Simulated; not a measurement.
# SiHO2 (quartet): from a generated start to a stationary point

Where does this start of SiHO2 (quartet) end when it is relaxed?

Computed with an electronic-structure code, Gaussian basis. Level: UKS PBE0/def2-TZVP.

## 1. The starting structure

4 atoms, charge 0, spin multiplicity 4.

Atoms are counted from 1 here; the program's logs count them from 0.

Bond lengths: O1–O2 1.291 Å, O2–Si3 1.774 Å, Si3–H4 1.450 Å. Angles: O1–O2–Si3 127.6°, O2–Si3–H4 96.5°.

The start was built by rule and, where that kept it together, relaxed with GFN2-xTB. Sticks and bond lists go by distance. 

## 2. Relaxation

Contents of in.yaml:

```yaml
crystal:
  periodic: [false, false, false]
  atoms:
    - {symbol: O, position_ang: [-1.620725, -0.147666, -0.010059]}
    - {symbol: O, position_ang: [-0.491653, 0.478190, 0.000205]}
    - {symbol: Si, position_ang: [1.136645, -0.225344, 0.005006]}
    - {symbol: H, position_ang: [1.858766, 1.032510, 0.016911]}
basis:
  gaussian: {orbitals: def2-TZVP}
magnetization: {spin_polarized: true, initial_magnetization: 3}
hamiltonian: {xc: pbe0}
relax: {f_tol: 0.004, max_steps: 80}
```

Command:

```sh
dft run in.yaml --threads 1 --pin off --events-out ev --progress --plain --max-ram 2176MiB
```

Standard output:

```text
Functional definition: PBE0
  name "PBE0"
  cite "Adamo & Barone, J. Chem. Phys. 110, 6158 (1999) doi:10.1063/1.478522"
  cite "Perdew, Burke & Ernzerhof, Phys. Rev. Lett. 77, 3865 (1996) doi:10.1103/PhysRevLett.77.3865"
  parent pbe
  parameter a = 0.25
  parameter kappa = 0.804
  parameter beta = 0.06672455060314922
  exchange = (1 - a)*pbe_x(kappa = kappa, mu = beta*pi^2/3) + a*exact_x
  correlation = pbe_c(beta = beta)
614 factors; their error is unknown
mean field evaluation 1: about -11974.8838 eV, gradient 1.6e1 eV
mean field evaluation 2: about -11974.5319 eV, gradient 1.7e1 eV
mean field evaluation 4: about -11975.8075 eV, gradient 1.2e0 eV
mean field evaluation 8: about -11975.8279 eV, gradient 2.0e-1 eV
mean field evaluation 16: about -11975.8748 eV, gradient 3.2e-4 eV
mean field -11975.87475248 eV, -440.1052796143 hartree, gradient 1.8e-5 eV, S^2 3.759474; 1 other end points of the search recorded, 0 dependent functions left out
the calculation of the forces begins
reference -11975.87477734 eV, -440.1052805279 hartree; 17, 14 occupied and 88, 91 virtual orbitals, 614 factors
relax step   1: F+E_penalty+E_count = -11975.87475248 eV  Δ(F+E_penalty+E_count) = +0.000e0 eV  max|allowed force component| = 6.130e-1 eV/Å  Δτ_max = 0.0000 Å  (63 SCF iters, accepted)
these checks for a lower state are left out or cut short: starts, cluster_reference, orbital_swaps, neighbouring_geometries, increment
614 factors; their error is unknown
mean field evaluation 32: about -11975.9078 eV, gradient 2.2e-3 eV
mean field -11975.90780336 eV, -440.1064942117 hartree, gradient 9.9e-6 eV, S^2 3.759215; 0 other end points of the search recorded, 0 dependent functions left out
the calculation of the forces begins
reference -11975.90782800 eV, -440.1064951169 hartree; 17, 14 occupied and 88, 91 virtual orbitals, 614 factors
relax step   2: F+E_penalty+E_count = -11975.90780336 eV  Δ(F+E_penalty+E_count) = -3.305e-2 eV  max|allowed force component| = 2.127e-1 eV/Å  Δτ_max = 0.0643 Å  (54 SCF iters, accepted)
these checks for a lower state are left out or cut short: starts, cluster_reference, orbital_swaps, neighbouring_geometries, increment
614 factors; their error is unknown
mean field -11975.91712317 eV, -440.1068367082 hartree, gradient 6.3e-6 eV, S^2 3.758853; 0 other end points of the search recorded, 0 dependent functions left out
the calculation of the forces begins
reference -11975.91714778 eV, -440.1068376128 hartree; 17, 14 occupied and 88, 91 virtual orbitals, 614 factors
relax step   3: F+E_penalty+E_count = -11975.91712317 eV  Δ(F+E_penalty+E_count) = -9.320e-3 eV  max|allowed force component| = 2.253e-1 eV/Å  Δτ_max = 0.0394 Å  (56 SCF iters, accepted)
these checks for a lower state are left out or cut short: starts, cluster_reference, orbital_swaps, neighbouring_geometries, increment
614 factors; their error is unknown
mean field -11975.92499733 eV, -440.1071260784 hartree, gradient 6.1e-6 eV, S^2 3.758033; 0 other end points of the search recorded, 0 dependent functions left out
the calculation of the forces begins
reference -11975.92502229 eV, -440.1071269955 hartree; 17, 14 occupied and 88, 91 virtual orbitals, 614 factors
relax step   4: F+E_penalty+E_count = -11975.92499733 eV  Δ(F+E_penalty+E_count) = -7.874e-3 eV  max|allowed force component| = 1.631e-1 eV/Å  Δτ_max = 0.0456 Å  (55 SCF iters, accepted)
these checks for a lower state are left out or cut short: starts, cluster_reference, orbital_swaps, neighbouring_geometries, increment
614 factors; their error is unknown
mean field evaluation 64: about -11975.9299 eV, gradient 2.4e-5 eV
mean field -11975.92992454 eV, -440.1073071501 hartree, gradient 8.6e-6 eV, S^2 3.757433; 0 other end points of the search recorded, 0 dependent functions left out
the calculation of the forces begins
reference -11975.92994974 eV, -440.1073080762 hartree; 17, 14 occupied and 88, 91 virtual orbitals, 614 factors
relax step   5: F+E_penalty+E_count = -11975.92992454 eV  Δ(F+E_penalty+E_count) = -4.927e-3 eV  max|allowed force component| = 1.392e-1 eV/Å  Δτ_max = 0.0391 Å  (56 SCF iters, accepted)
these checks for a lower state are left out or cut short: starts, cluster_reference, orbital_swaps, neighbouring_geometries, increment
614 factors; their error is unknown
mean field -11975.93219070 eV, -440.1073904299 hartree, gradient 6.2e-6 eV, S^2 3.756961; 0 other end points of the search recorded, 0 dependent functions left out
the calculation of the forces begins
reference -11975.93221605 eV, -440.1073913615 hartree; 17, 14 occupied and 88, 91 virtual orbitals, 614 factors
relax step   6: F+E_penalty+E_count = -11975.93219070 eV  Δ(F+E_penalty+E_count) = -2.266e-3 eV  max|allowed force component| = 1.498e-1 eV/Å  Δτ_max = 0.0443 Å  (50 SCF iters, accepted)
these checks for a lower state are left out or cut short: starts, cluster_reference, orbital_swaps, neighbouring_geometries, increment
614 factors; their error is unknown
mean field -11975.93308110 eV, -440.1074231515 hartree, gradient 2.1e-5 eV, S^2 3.756944; 0 other end points of the search recorded, 0 dependent functions left out
the calculation of the forces begins
reference -11975.93310645 eV, -440.1074240830 hartree; 17, 14 occupied and 88, 91 virtual orbitals, 614 factors
relax step   7: F+E_penalty+E_count = -11975.93308110 eV  Δ(F+E_penalty+E_count) = -8.904e-4 eV  max|allowed force component| = 4.415e-2 eV/Å  Δτ_max = 0.0069 Å  (49 SCF iters, accepted)
these checks for a lower state are left out or cut short: starts, cluster_reference, orbital_swaps, neighbouring_geometries, increment
614 factors; their error is unknown
mean field evaluation 96: about -11975.8865 eV, gradient 2.3e-2 eV
mean field -11975.93370646 eV, -440.1074461330 hartree, gradient 5.4e-6 eV, S^2 3.756855; 0 other end points of the search recorded, 0 dependent functions left out
the calculation of the forces begins
reference -11975.93373183 eV, -440.1074470653 hartree; 17, 14 occupied and 88, 91 virtual orbitals, 614 factors
relax step   8: F+E_penalty+E_count = -11975.93370646 eV  Δ(F+E_penalty+E_count) = -6.254e-4 eV  max|allowed force component| = 3.302e-2 eV/Å  Δτ_max = 0.0160 Å  (49 SCF iters, accepted)
these checks for a lower state are left out or cut short: starts, cluster_reference, orbital_swaps, neighbouring_geometries, increment
614 factors; their error is unknown
mean field -11975.93551423 eV, -440.1075125674 hartree, gradient 7.1e-6 eV, S^2 3.757131; 0 other end points of the search recorded, 0 dependent functions left out
the calculation of the forces begins
reference -11975.93554000 eV, -440.1075135142 hartree; 17, 14 occupied and 88, 91 virtual orbitals, 614 factors
relax step   9: F+E_penalty+E_count = -11975.93551423 eV  Δ(F+E_penalty+E_count) = -1.808e-3 eV  max|allowed force component| = 8.716e-1 eV/Å  Δτ_max = 0.1258 Å  (56 SCF iters, accepted)
these checks for a lower state are left out or cut short: starts, cluster_reference, orbital_swaps, neighbouring_geometries, increment
614 factors; their error is unknown
mean field evaluation 128: about -11975.9742 eV, gradient 6.0e-5 eV
mean field -11975.97416752 eV, -440.1089330496 hartree, gradient 6.2e-6 eV, S^2 3.757678; 0 other end points of the search recorded, 0 dependent functions left out
the calculation of the forces begins
reference -11975.97419347 eV, -440.1089340032 hartree; 17, 14 occupied and 88, 91 virtual orbitals, 614 factors
relax step  10: F+E_penalty+E_count = -11975.97416752 eV  Δ(F+E_penalty+E_count) = -3.865e-2 eV  max|allowed force component| = 8.419e-1 eV/Å  Δτ_max = 0.0781 Å  (56 SCF iters, accepted)
these checks for a lower state are left out or cut short: starts, cluster_reference, orbital_swaps, neighbouring_geometries, increment
614 factors; their error is unknown
mean field -11976.07286316 eV, -440.1125600475 hartree, gradient 1.2e-5 eV, S^2 3.759330; 0 other end points of the search recorded, 0 dependent functions left out
the calculation of the forces begins
reference -11976.07288956 eV, -440.1125610177 hartree; 17, 14 occupied and 88, 91 virtual orbitals, 614 factors
relax step  11: F+E_penalty+E_count = -11976.07286316 eV  Δ(F+E_penalty+E_count) = -9.870e-2 eV  max|allowed force component| = 1.387e0 eV/Å  Δτ_max = 0.1961 Å  (43 SCF iters, accepted)
these checks for a lower state are left out or cut short: starts, cluster_reference, orbital_swaps, neighbouring_geometries, increment
614 factors; their error is unknown
mean field -11976.10336208 eV, -440.1136808621 hartree, gradient 1.2e-5 eV, S^2 3.759274; 0 other end points of the search recorded, 0 dependent functions left out
the calculation of the forces begins
reference -11976.10338839 eV, -440.1136818288 hartree; 17, 14 occupied and 88, 91 virtual orbitals, 614 factors
relax step  12: F+E_penalty+E_count = -11976.10336208 eV  Δ(F+E_penalty+E_count) = -3.050e-2 eV  max|allowed force component| = 7.176e-1 eV/Å  Δτ_max = 0.0531 Å  (40 SCF iters, accepted)
these checks for a lower state are left out or cut short: starts, cluster_reference, orbital_swaps, neighbouring_geometries, increment
614 factors; their error is unknown
mean field -11976.10596035 eV, -440.1137763466 hartree, gradient 2.2e-5 eV, S^2 3.759510; 0 other end points of the search recorded, 0 dependent functions left out
the calculation of the forces begins
reference -11976.10598655 eV, -440.1137773094 hartree; 17, 14 occupied and 88, 91 virtual orbitals, 614 factors
relax step  13: F+E_penalty+E_count = -11976.10596035 eV  Δ(F+E_penalty+E_count) = -2.598e-3 eV  max|allowed force component| = 7.971e-1 eV/Å  Δτ_max = 0.0116 Å  (39 SCF iters, accepted)
these checks for a lower state are left out or cut short: starts, cluster_reference, orbital_swaps, neighbouring_geometries, increment
614 factors; their error is unknown
mean field evaluation 160: about -11976.1166 eV, gradient 2.1e-1 eV
mean field -11976.11672423 eV, -440.1141719121 hartree, gradient 1.7e-5 eV, S^2 3.759813; 0 other end points of the search recorded, 0 dependent functions left out
the calculation of the forces begins
reference -11976.11675011 eV, -440.1141728630 hartree; 17, 14 occupied and 88, 91 virtual orbitals, 614 factors
relax step  14: F+E_penalty+E_count = -11976.11672423 eV  Δ(F+E_penalty+E_count) = -1.076e-2 eV  max|allowed force component| = 5.866e-1 eV/Å  Δτ_max = 0.0473 Å  (38 SCF iters, accepted)
these checks for a lower state are left out or cut short: starts, cluster_reference, orbital_swaps, neighbouring_geometries, increment
614 factors; their error is unknown
mean field -11976.12560621 eV, -440.1144983187 hartree, gradient 1.4e-5 eV, S^2 3.759737; 0 other end points of the search recorded, 0 dependent functions left out
the calculation of the forces begins
reference -11976.12563218 eV, -440.1144992732 hartree; 17, 14 occupied and 88, 91 virtual orbitals, 614 factors
relax step  15: F+E_penalty+E_count = -11976.12560621 eV  Δ(F+E_penalty+E_count) = -8.882e-3 eV  max|allowed force component| = 1.560e-2 eV/Å  Δτ_max = 0.0155 Å  (39 SCF iters, accepted)
these checks for a lower state are left out or cut short: starts, cluster_reference, orbital_swaps, neighbouring_geometries, increment
614 factors; their error is unknown
mean field -11976.12566225 eV, -440.1145003781 hartree, gradient 1.9e-5 eV, S^2 3.759717; 0 other end points of the search recorded, 0 dependent functions left out
the calculation of the forces begins
reference -11976.12568824 eV, -440.1145013333 hartree; 17, 14 occupied and 88, 91 virtual orbitals, 614 factors
relax step  16: F+E_penalty+E_count = -11976.12566225 eV  Δ(F+E_penalty+E_count) = -5.604e-5 eV  max|allowed force component| = 3.423e-3 eV/Å  Δτ_max = 0.0033 Å  (39 SCF iters, accepted)
614 factors; their error is unknown
mean field evaluation 192: about -11976.0816 eV, gradient 7.4e-2 eV
mean field -11976.12566225 eV, -440.1145003781 hartree, gradient 3.8e-5 eV, S^2 3.759717; 2 other end points of the search recorded, 0 dependent functions left out
the calculation of the forces begins
reference -11976.12568824 eV, -440.1145013333 hartree; 17, 14 occupied and 88, 91 virtual orbitals, 614 factors
Total energy: -11976.12568824 eV, -440.1145013333 hartree
Atom 0 at    -1.130827    -0.395030    -0.008837 Å, force    -0.001132     0.001802     0.000005 eV/Å
Atom 1 at    -0.692392     0.861435     0.001461 Å, force     0.002580    -0.003422    -0.000007 eV/Å
Atom 2 at     0.785741    -0.166629     0.003392 Å, force    -0.000468     0.001336     0.000006 eV/Å
Atom 3 at     1.920511     0.837915     0.016047 Å, force    -0.000979     0.000284    -0.000004 eV/Å
Dipole moment:     0.121278    -0.019302     0.000564 e Å
```

Wall time 79 s (1 thread of Arm Neoverse V1, shared host).

Step by step:

| step | energy from step 1 (eV) | largest force component (eV/Å) |
| --- | --- | --- |
| 1 | 0.0000 | 0.6130 |
| 2 | -0.0331 | 0.2127 |
| 3 | -0.0424 | 0.2253 |
| 4 | -0.0502 | 0.1631 |
| 5 | -0.0552 | 0.1392 |
| 6 | -0.0574 | 0.1498 |
| 7 | -0.0583 | 0.0441 |
| 8 | -0.0590 | 0.0330 |
| 9 | -0.0608 | 0.8716 |
| 10 | -0.0994 | 0.8419 |
| 11 | -0.1981 | 1.3871 |
| 12 | -0.2286 | 0.7176 |
| 13 | -0.2312 | 0.7971 |
| 14 | -0.2420 | 0.5866 |
| 15 | -0.2509 | 0.0156 |
| 16 | -0.2509 | 0.0034 |

Distances of close pairs at the start and the end, largest changes first:

| bond | before (Å) | after (Å) | change (Å) |
| --- | --- | --- | --- |
| O1–Si3 | 2.759 | 1.930 | -0.828 |
| Si3–H4 | 1.450 | 1.516 | +0.065 |
| O1–O2 | 1.291 | 1.331 | +0.040 |
| O2–Si3 | 1.774 | 1.800 | +0.027 |

Mulliken charges at the end point, from the report:

| atom | value (e) |
| --- | --- |
| O1 | -0.05 |
| O2 | -0.08 |
| Si3 | 0.09 |
| H4 | 0.04 |

At the end: Bond lengths: O1–O2 1.331 Å, O1–Si3 1.930 Å, O2–Si3 1.800 Å, Si3–H4 1.516 Å. Angles: O2–O1–Si3 64.0°, O1–O2–Si3 74.4°, O1–Si3–O2 41.6°, O1–Si3–H4 145.3°, O2–Si3–H4 103.7°.

## 3. What came out

```
                  quantity           value
                     steps              16
             energy gained        0.251 eV
shift from the start (rms)         0.405 Å
              total energy  -11976.1257 eV
             dipole moment          0.59 D
                      ⟨S²⟩           3.760
```

What this shows: By distance, O1–Si3 formed. O1–Si3 went from 2.759 to 1.930 Å. No vibrations were run, so this is a stationary point, not a proven minimum, and this spin need not be the ground state's.
